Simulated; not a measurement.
**SiC (singlet): wave-function methods side by side at distance Si1–C2 = 2.646 Å, 6-31G**

Aim: climb from Hartree-Fock through coupled cluster and multireference methods for SiC (singlet) at one geometry and basis, and see what each rung misses.

Method: 6-31G, core rule «outside noble gas», up to 6 orbitals frozen; program: unnamed code, Gaussian basis.

Plan: UHF; CCSD(T) on RHF; CCSD(T) on UHF; BCCD(T) on RHF; CISD; CCSDT(Q) on RHF; CCSDT(Q) on UHF; CISDTQ; CCSDTQ on RHF; CCSDTQ on UHF; CASSCF and MRCISD+Q, 2 electrons in 2 orbitals; CASSCF and NEVPT2, 2 electrons in 2 orbitals; CASSCF and MRCISD+Q, 8 electrons in 8 orbitals; CASSCF and NEVPT2, 8 electrons in 8 orbitals; Full CI.

30 further runs of the same task are left out: 3 for a known fault of the program, 21 that didn't finish, 6 set aside as unsound or not needed.

### Step 1. What is computed

The geometry derives from a PBE0/def2-TZVP stationary point (not a proven minimum). One bond is set to the value named and the two fragments are kept rigid.

2 atoms, charge 0, spin multiplicity 1.

Atoms are counted from 1 here; the program's logs count them from 0.

No contacts short enough for the rule that draws bonds.

In the tables R marks a restricted determinant and U an unrestricted one; 'pair' is the active space of 2 electrons in 2 orbitals; 'valence' is the active space of 8 electrons in 8 orbitals; energies count from the table's Hartree-Fock row.

### Step 2. UHF

File in.yaml:

```yaml
crystal:
  periodic: [false, false, false]
  atoms:
    - {symbol: Si, position_ang: [0.000000, 0.000000, 0.000000]}
    - {symbol: C, position_ang: [0.000000, 0.000000, 2.646000]}
basis:
  gaussian: {orbitals: 6-31G}
magnetization: {spin_polarized: true, initial_magnetization: 0}
hamiltonian: {xc: hf}
output: {orbitals: {seedname: orbitals}}
```

Started as:

```console
$ dft run in.yaml --threads 1 --pin off --events-out ev --progress --plain --max-ram 2393MiB
```

The program printed:

```text
Functional definition: HF
  name "HF"
  cite "Fock, Z. Phys. 61, 126 (1930) doi:10.1007/BF01340294"
  parent pbe
  exchange = exact_x
  correlation = 0
267 factors; integrals over basis functions are off by at most 1.4e-4 eV
mean field evaluation 1: about -8881.1306 eV, gradient 3.6e0 eV
mean field evaluation 2: about -8881.1578 eV, gradient 3.7e0 eV
mean field evaluation 4: about -8881.3242 eV, gradient 1.0e0 eV
mean field evaluation 8: about -8881.3148 eV, gradient 5.5e-2 eV
mean field evaluation 16: about -8881.7150 eV, gradient 1.9e-3 eV
mean field evaluation 32: about -8883.6293 eV, gradient 2.1e0 eV
mean field evaluation 64: about -8883.6554 eV, gradient 4.9e-1 eV
mean field evaluation 96: about -8884.5965 eV, gradient 7.5e-1 eV
mean field evaluation 128: about -8881.1306 eV, gradient 3.6e0 eV
mean field evaluation 160: about -8884.6033 eV, gradient 1.7e0 eV
mean field evaluation 192: about -8884.6294 eV, gradient 1.9e0 eV
mean field evaluation 224: about -8883.6106 eV, gradient 3.5e-1 eV
mean field evaluation 256: about -8883.5658 eV, gradient 2.3e-1 eV
mean field evaluation 288: about -8884.5452 eV, gradient 1.1e0 eV
mean field evaluation 320: about -8883.1296 eV, gradient 3.5e-1 eV
mean field evaluation 352: about -8881.3166 eV, gradient 1.8e-1 eV
mean field evaluation 384: about -8883.5680 eV, gradient 2.8e-1 eV
mean field evaluation 416: about -8871.3058 eV, gradient 2.3e1 eV
mean field evaluation 448: about -8881.4561 eV, gradient 1.0e1 eV
mean field evaluation 480: about -8884.7279 eV, gradient 2.5e-1 eV
mean field -8884.82002844 eV, -326.5111136978 hartree, gradient 6.6e-6 eV, S^2 1.986653; 14 other end points of the search recorded, 0 dependent functions left out
reference -8884.82002844 eV, -326.5111136978 hartree; 10, 10 occupied and 12, 12 virtual orbitals, 267 factors
Total energy: -8884.82002844 eV, -326.5111136978 hartree
```

Run time: 0.63 s. Hardware: 1 thread of Arm Neoverse V2, shared host.

From the report: ⟨S²⟩ of the determinant 1.987 (pure singlet: 0.00). The determinant is far from a pure spin state, so its energy mixes those of several spin states (harmless only where they are near-degenerate, as at dissociation).

The unrestricted solution breaks the spin symmetry, so the restricted determinant is unstable here.

### Step 3. CCSD(T) on RHF

File in.yaml:

```yaml
crystal:
  periodic: [false, false, false]
  atoms:
    - {symbol: Si, position_ang: [0.000000, 0.000000, 0.000000]}
    - {symbol: C, position_ang: [0.000000, 0.000000, 2.646000]}
basis:
  gaussian: {orbitals: 6-31G}
magnetization: {spin_polarized: false}
correlation: {method: ccsd_t, electrons: outside_noble_gas}
```

The command is unchanged.

The program printed, cut to the lines that bear on the results:

```text
Functional definition: HF
  name "HF"
  cite "Fock, Z. Phys. 61, 126 (1930) doi:10.1007/BF01340294"
  parent pbe
[...]
267 factors; integrals over basis functions are off by at most 1.4e-4 eV
[...]
mean field -8881.71496188 eV, -326.3970046065 hartree, gradient 1.3e-6 eV, S^2 0.000000; 18 other end points of the search recorded, 0 dependent functions left out; unrestricted orbitals would lower it
[...]
determinant -8881.71496188 eV, -326.3970046065 hartree, with singles and doubles -8886.70523387 eV, -326.5803937197 hartree
determinant -8881.45168419 eV, -326.3873293299 hartree, with singles and doubles -8886.60290636 eV, -326.5766332530 hartree
determinant -8881.31492694 eV, -326.3823035937 hartree, with singles and doubles -8886.69275771 eV, -326.5799352292 hartree
determinant -8880.82694916 eV, -326.3643707408 hartree, with singles and doubles -8883.48664732 eV, -326.4621128454 hartree
[...]
determinant -8879.18316801 eV, -326.3039628980 hartree, with singles and doubles -8885.31559798 eV, -326.5293255425 hartree
determinant -8879.18316801 eV, -326.3039628980 hartree, with singles and doubles -8886.41739249 eV, -326.5698157439 hartree
[...]
unrestricted determinant -8884.82002844 eV, -326.5111136978 hartree, S^2 1.9867
6 core orbitals not correlated: weight in the atoms' cores, before any rotation towards them, 1.000 or more for the frozen orbitals, at most 0.000 for the correlated occupied ones
reference -8881.31492694 eV, -326.3823035937 hartree; 4, 4 occupied and 12, 12 virtual orbitals, 267 factors
second order -5.00542217 eV of doubles, -0.00000000 eV of singles
cycle   1  -4.45305045 eV  change   -6.2e-1 eV  update   1.2e-1
[...]
cycle  23  -5.49205581 eV  change    3.4e-6 eV  update   1.3e-6
perturbative correction -0.40604452 eV, -0.0149218609 hartree
WARN: these amplitudes may be one of several solutions (largest doubles amplitude 0.47, level shift 3.54 eV)
Total energy: -8887.21302727 eV, -326.5990547829 hartree
```

Wall time 1.4 s (1 thread of Arm Neoverse V2, shared host).

From the report: correlation -5.8981 eV; T1 0.063; largest double amplitude 0.47. The report flags that the cluster equations may have other roots.

### Step 4. CCSD(T) on UHF

in.yaml, as its differences from that of step 3:

```diff
@@ -7,3 +7,3 @@
   gaussian: {orbitals: 6-31G}
-magnetization: {spin_polarized: false}
+magnetization: {spin_polarized: true, initial_magnetization: 0}
 correlation: {method: ccsd_t, electrons: outside_noble_gas}
```

Same command.

The program printed, cut to the lines that bear on the results:

```text
Functional definition: HF
  name "HF"
  cite "Fock, Z. Phys. 61, 126 (1930) doi:10.1007/BF01340294"
  parent pbe
[...]
267 factors; integrals over basis functions are off by at most 1.4e-4 eV
[...]
mean field -8884.82002844 eV, -326.5111136978 hartree, gradient 2.1e-6 eV, S^2 1.986653; 52 other end points of the search recorded, 0 dependent functions left out
determinant -8884.82002844 eV, -326.5111136978 hartree, with singles and doubles -8886.80322722 eV, -326.5839949086 hartree
determinant -8884.70109789 eV, -326.5067430808 hartree, with singles and doubles -8886.79184733 eV, -326.5835767055 hartree
determinant -8884.60649644 eV, -326.5032665416 hartree, with singles and doubles -8886.47689831 eV, -326.5720025424 hartree
determinant -8884.57228603 eV, -326.5020093323 hartree, with singles and doubles -8886.98956676 eV, -326.5908427604 hartree
[...]
determinant -8881.99303343 eV, -326.4072235474 hartree, with singles and doubles -8886.76499061 eV, -326.5825897392 hartree
determinant -8881.71496188 eV, -326.3970046065 hartree, with singles and doubles -8886.71042320 eV, -326.5805844239 hartree
[...]
6 core orbitals not correlated: weight in the atoms' cores, before any rotation towards them, 1.000 or more for the frozen orbitals, at most 0.000 for the correlated occupied ones
reference -8881.99303343 eV, -326.4072235474 hartree; 4, 4 occupied and 12, 12 virtual orbitals, 267 factors
second order -4.69820013 eV of doubles, -0.00000000 eV of singles
cycle   1  -4.16897748 eV  change   -6.6e-1 eV  update   1.0e-1
[...]
cycle  20  -4.77195675 eV  change    7.2e-7 eV  update   2.4e-6
perturbative correction -0.38123554 eV, -0.0140101476 hartree
WARN: the results are in doubt because among natural orbitals full CI differs from the method by -0.101 eV
Total energy: -8887.14622572 eV, -326.5965998712 hartree
In doubt: among natural orbitals full CI differs from the method by -0.101 eV
```

Run time: 4.2 s. Hardware: 1 thread of Arm Neoverse V2, shared host.

From the report: ⟨S²⟩ of the determinant 1.000 (pure singlet: 0.00); correlation -5.1532 eV; T1 0.027; largest double amplitude 0.31. The determinant is far from a pure spin state, so its energy mixes those of several spin states (harmless only where they are near-degenerate, as at dissociation). The program marks this result as in doubt; its last lines say why.

### Step 5. BCCD(T) on RHF

File in.yaml:

```yaml
crystal:
  periodic: [false, false, false]
  atoms:
    - {symbol: Si, position_ang: [0.000000, 0.000000, 0.000000]}
    - {symbol: C, position_ang: [0.000000, 0.000000, 2.646000]}
basis:
  gaussian: {orbitals: 6-31G}
magnetization: {spin_polarized: false}
correlation: {method: bccd_t, electrons: outside_noble_gas}
```

Same command.

The program printed, cut to the lines that bear on the results:

```text
Functional definition: HF
  name "HF"
  cite "Fock, Z. Phys. 61, 126 (1930) doi:10.1007/BF01340294"
  parent pbe
[...]
267 factors; integrals over basis functions are off by at most 1.4e-4 eV
[...]
mean field -8881.71496188 eV, -326.3970046065 hartree, gradient 1.3e-6 eV, S^2 0.000000; 18 other end points of the search recorded, 0 dependent functions left out; unrestricted orbitals would lower it
[...]
determinant -8881.71496188 eV, -326.3970046065 hartree, with singles and doubles -8886.70523387 eV, -326.5803937197 hartree
determinant -8881.45168419 eV, -326.3873293299 hartree, with singles and doubles -8886.60290636 eV, -326.5766332530 hartree
determinant -8881.31492694 eV, -326.3823035937 hartree, with singles and doubles -8886.69275771 eV, -326.5799352292 hartree
determinant -8880.82694916 eV, -326.3643707408 hartree, with singles and doubles -8883.48664732 eV, -326.4621128454 hartree
[...]
determinant -8879.18316801 eV, -326.3039628980 hartree, with singles and doubles -8885.31559798 eV, -326.5293255425 hartree
determinant -8879.18316801 eV, -326.3039628980 hartree, with singles and doubles -8886.41739249 eV, -326.5698157439 hartree
[...]
unrestricted determinant -8884.82002844 eV, -326.5111136978 hartree, S^2 1.9867
6 core orbitals not correlated: weight in the atoms' cores, before any rotation towards them, 1.000 or more for the frozen orbitals, at most 0.000 for the correlated occupied ones
reference -8881.31492694 eV, -326.3823035937 hartree; 4, 4 occupied and 12, 12 virtual orbitals, 267 factors
second order -5.00542217 eV of doubles, -0.00000000 eV of singles
cycle   1  -5.35071699 eV  change    1.4e-1 eV  update   7.8e-2
[...]
cycle  18  -5.46466679 eV  change    2.3e-6 eV  update   1.5e-6
perturbative correction -0.39035765 eV, -0.0143453789 hartree
WARN: the results are in doubt because among natural orbitals full CI differs from the method by -0.106 eV
Total energy: -8887.16995138 eV, -326.5974717730 hartree
In doubt: among natural orbitals full CI differs from the method by -0.106 eV
```

It took 1.6 s on 1 thread of Arm Neoverse V2, shared host.

From the report: correlation -5.8550 eV; largest double amplitude 0.47. The program marks this result as in doubt; its last lines say why.

### Step 6. CISD

in.yaml, as its differences from that of step 5:

```diff
@@ -7,3 +7,2 @@
   gaussian: {orbitals: 6-31G}
-magnetization: {spin_polarized: false}
-correlation: {method: bccd_t, electrons: outside_noble_gas}
+correlation: {active_space: {ras: {orbitals: [4, 0, 12], electrons: 8, max_holes: 2, max_particles: 2}, fixed_orbitals: true}}
```

Same command.

The program printed, cut to the lines that bear on the results:

```text
Functional definition: HF
  name "HF"
  cite "Fock, Z. Phys. 61, 126 (1930) doi:10.1007/BF01340294"
  parent pbe
[...]
267 factors; integrals over basis functions are off by at most 1.4e-4 eV
[...]
mean field -8881.71496188 eV, -326.3970046065 hartree, gradient 1.3e-6 eV, S^2 0.000000; 16 other end points of the search recorded, 0 dependent functions left out
reference -8881.71496188 eV, -326.3970046065 hartree; 10, 10 occupied and 12, 12 virtual orbitals, 267 factors
state -8885.84515696 eV, -326.5487864761 hartree
Total energy: -8885.84515696 eV, -326.5487864761 hartree
```

It took 0.36 s on 1 thread of Arm Neoverse V2, shared host.

From the report: 921 determinants.

### Step 7. CCSDT(Q) on RHF

File in.yaml:

```yaml
crystal:
  periodic: [false, false, false]
  atoms:
    - {symbol: Si, position_ang: [0.000000, 0.000000, 0.000000]}
    - {symbol: C, position_ang: [0.000000, 0.000000, 2.646000]}
basis:
  gaussian: {orbitals: 6-31G}
magnetization: {spin_polarized: false}
correlation: {method: ccsdt_q, electrons: outside_noble_gas}
```

The command is unchanged.

The program printed, cut to the lines that bear on the results:

```text
Functional definition: HF
  name "HF"
  cite "Fock, Z. Phys. 61, 126 (1930) doi:10.1007/BF01340294"
  parent pbe
[...]
452 factors; integrals over basis functions are off by at most 5.2e-8 eV
[...]
mean field -8881.71501441 eV, -326.3970065370 hartree, gradient 1.3e-6 eV, S^2 0.000000; 18 other end points of the search recorded, 0 dependent functions left out; unrestricted orbitals would lower it
[...]
determinant -8881.71501441 eV, -326.3970065370 hartree, with singles and doubles -8886.70523336 eV, -326.5803937008 hartree
determinant -8881.45174540 eV, -326.3873315793 hartree, with singles and doubles -8886.60289260 eV, -326.5766327472 hartree
determinant -8881.31496475 eV, -326.3823049829 hartree, with singles and doubles -8886.69276799 eV, -326.5799356069 hartree
determinant -8880.82703430 eV, -326.3643738697 hartree, with singles and doubles -8883.48671078 eV, -326.4621151776 hartree
[...]
determinant -8879.18326225 eV, -326.3039663610 hartree, with singles and doubles -8885.31564647 eV, -326.5293273245 hartree
determinant -8879.18326225 eV, -326.3039663610 hartree, with singles and doubles -8886.41734746 eV, -326.5698140892 hartree
[...]
unrestricted determinant -8884.82006449 eV, -326.5111150227 hartree, S^2 1.9867
6 core orbitals not correlated: weight in the atoms' cores, before any rotation towards them, 1.000 or more for the frozen orbitals, at most 0.000 for the correlated occupied ones
reference -8881.31496475 eV, -326.3823049829 hartree; 4, 4 occupied and 12, 12 virtual orbitals, 452 factors
second order -5.00550096 eV of doubles, -0.00000000 eV of singles
cycle   1  -4.45307098 eV  change   -6.2e-1 eV  update   1.3e-1
[...]
cycle  47  -5.79590542 eV  change    1.9e-7 eV  update   3.1e-7
perturbative correction -0.10686915 eV, -0.0039273688 hartree
WARN: these amplitudes may be one of several solutions (largest doubles amplitude 0.50, level shift 3.54 eV)
Total energy: -8887.21773932 eV, -326.5992279473 hartree
```

Wall time 2.4 s (1 thread of Arm Neoverse V2, shared host).

From the report: correlation -5.9028 eV; T1 0.061; largest double amplitude 0.50. The report flags that the cluster equations may have other roots.

### Step 8. CCSDT(Q) on UHF

in.yaml, as its differences from that of step 7:

```diff
@@ -7,3 +7,3 @@
   gaussian: {orbitals: 6-31G}
-magnetization: {spin_polarized: false}
+magnetization: {spin_polarized: true, initial_magnetization: 0}
 correlation: {method: ccsdt_q, electrons: outside_noble_gas}
```

The command is unchanged.

The program printed, cut to the lines that bear on the results:

```text
Functional definition: HF
  name "HF"
  cite "Fock, Z. Phys. 61, 126 (1930) doi:10.1007/BF01340294"
  parent pbe
[...]
452 factors; integrals over basis functions are off by at most 5.2e-8 eV
[...]
mean field -8884.82006450 eV, -326.5111150229 hartree, gradient 2.2e-6 eV, S^2 1.986650; 54 other end points of the search recorded, 0 dependent functions left out
determinant -8884.82006450 eV, -326.5111150229 hartree, with singles and doubles -8886.80327492 eV, -326.5839966617 hartree
determinant -8884.70113148 eV, -326.5067443153 hartree, with singles and doubles -8886.79189651 eV, -326.5835785127 hartree
determinant -8884.60654003 eV, -326.5032681435 hartree, with singles and doubles -8886.47693074 eV, -326.5720037342 hartree
determinant -8884.57231795 eV, -326.5020105051 hartree, with singles and doubles -8886.98959332 eV, -326.5908437366 hartree
[...]
determinant -8881.99311929 eV, -326.4072267029 hartree, with singles and doubles -8886.76504053 eV, -326.5825915736 hartree
determinant -8881.71501441 eV, -326.3970065370 hartree, with singles and doubles -8886.71042567 eV, -326.5805845147 hartree
6 core orbitals not correlated: weight in the atoms' cores, before any rotation towards them, 1.000 or more for the frozen orbitals, at most 0.000 for the correlated occupied ones
reference -8881.99311929 eV, -326.4072267029 hartree; 4, 4 occupied and 12, 12 virtual orbitals, 452 factors
second order -4.69822257 eV of doubles, -0.00000000 eV of singles
cycle   1  -4.16898494 eV  change   -6.6e-1 eV  update   1.1e-1
[...]
cycle  38  -5.23843399 eV  change    1.5e-7 eV  update   2.1e-7
perturbative correction -0.16385337 eV, -0.0060215001 hartree
WARN: the results are in doubt because among natural orbitals full CI differs from the method by +0.154 eV
Total energy: -8887.39540665 eV, -326.6057571014 hartree
In doubt: among natural orbitals full CI differs from the method by +0.154 eV
```

It took 11 s on 1 thread of Arm Neoverse V2, shared host.

From the report: ⟨S²⟩ of the determinant 1.000 (pure singlet: 0.00); correlation -5.4023 eV; T1 0.027; largest double amplitude 0.34. The determinant is far from a pure spin state, so its energy mixes those of several spin states (harmless only where they are near-degenerate, as at dissociation). The program marks this result as in doubt; its last lines say why.

### Step 9. CISDTQ

File in.yaml:

```yaml
crystal:
  periodic: [false, false, false]
  atoms:
    - {symbol: Si, position_ang: [0.000000, 0.000000, 0.000000]}
    - {symbol: C, position_ang: [0.000000, 0.000000, 2.646000]}
basis:
  gaussian: {orbitals: 6-31G}
correlation: {active_space: {ras: {orbitals: [4, 0, 12], electrons: 8, max_holes: 4, max_particles: 4}, fixed_orbitals: true}}
```

Launched as before.

The program printed, cut to the lines that bear on the results:

```text
Functional definition: HF
  name "HF"
  cite "Fock, Z. Phys. 61, 126 (1930) doi:10.1007/BF01340294"
  parent pbe
[...]
267 factors; integrals over basis functions are off by at most 1.4e-4 eV
[...]
mean field -8881.71496188 eV, -326.3970046065 hartree, gradient 1.3e-6 eV, S^2 0.000000; 16 other end points of the search recorded, 0 dependent functions left out
reference -8881.71496188 eV, -326.3970046065 hartree; 10, 10 occupied and 12, 12 virtual orbitals, 267 factors
state -8887.12381563 eV, -326.5957763157 hartree
Total energy: -8887.12381563 eV, -326.5957763157 hartree
```

Run time: 1.6 s. Hardware: 1 thread of Arm Neoverse V2, shared host.

From the report: 71,167 determinants.

### Step 10. CCSDTQ on RHF

File in.yaml:

```yaml
crystal:
  periodic: [false, false, false]
  atoms:
    - {symbol: Si, position_ang: [0.000000, 0.000000, 0.000000]}
    - {symbol: C, position_ang: [0.000000, 0.000000, 2.646000]}
basis:
  gaussian: {orbitals: 6-31G}
magnetization: {spin_polarized: false}
correlation: {method: ccsdtq, electrons: outside_noble_gas}
```

Same command.

The program printed, cut to the lines that bear on the results:

```text
Functional definition: HF
  name "HF"
  cite "Fock, Z. Phys. 61, 126 (1930) doi:10.1007/BF01340294"
  parent pbe
[...]
452 factors; integrals over basis functions are off by at most 5.2e-8 eV
[...]
mean field -8881.71501441 eV, -326.3970065370 hartree, gradient 1.3e-6 eV, S^2 0.000000; 18 other end points of the search recorded, 0 dependent functions left out; unrestricted orbitals would lower it
[...]
determinant -8881.71501441 eV, -326.3970065370 hartree, with singles and doubles -8886.70523336 eV, -326.5803937008 hartree
determinant -8881.45174540 eV, -326.3873315793 hartree, with singles and doubles -8886.60289260 eV, -326.5766327472 hartree
determinant -8881.31496475 eV, -326.3823049829 hartree, with singles and doubles -8886.69276799 eV, -326.5799356069 hartree
determinant -8880.82703430 eV, -326.3643738697 hartree, with singles and doubles -8883.48671078 eV, -326.4621151776 hartree
[...]
determinant -8881.31496475 eV, -326.3823049829 hartree, with singles and doubles -8886.80696870 eV, -326.5841324056 hartree
determinant -8879.18326225 eV, -326.3039663610 hartree, with singles and doubles -8885.31564647 eV, -326.5293273245 hartree
determinant -8879.18326225 eV, -326.3039663610 hartree, with singles and doubles -8886.41734746 eV, -326.5698140892 hartree
[...]
unrestricted determinant -8884.82006449 eV, -326.5111150227 hartree, S^2 1.9867
6 core orbitals not correlated: weight in the atoms' cores, before any rotation towards them, 1.000 or more for the frozen orbitals, at most 0.000 for the correlated occupied ones
reference -8881.31496475 eV, -326.3823049829 hartree; 4, 4 occupied and 12, 12 virtual orbitals, 452 factors
second order -5.00550096 eV of doubles, -0.00000000 eV of singles
cycle   1  -4.45306788 eV  change   -6.2e-1 eV  update   1.3e-1
[...]
cycle  66  -5.90933554 eV  change    8.4e-7 eV  update   4.5e-7
WARN: these amplitudes may be one of several solutions (largest doubles amplitude 0.50, level shift 3.54 eV)
Total energy: -8887.22430029 eV, -326.5994690585 hartree
```

It took 12 s on 1 thread of Arm Neoverse V2, shared host.

From the report: correlation -5.9093 eV; T1 0.061; largest double amplitude 0.50. The report flags that the cluster equations may have other roots.

[end of part 1 of 2]
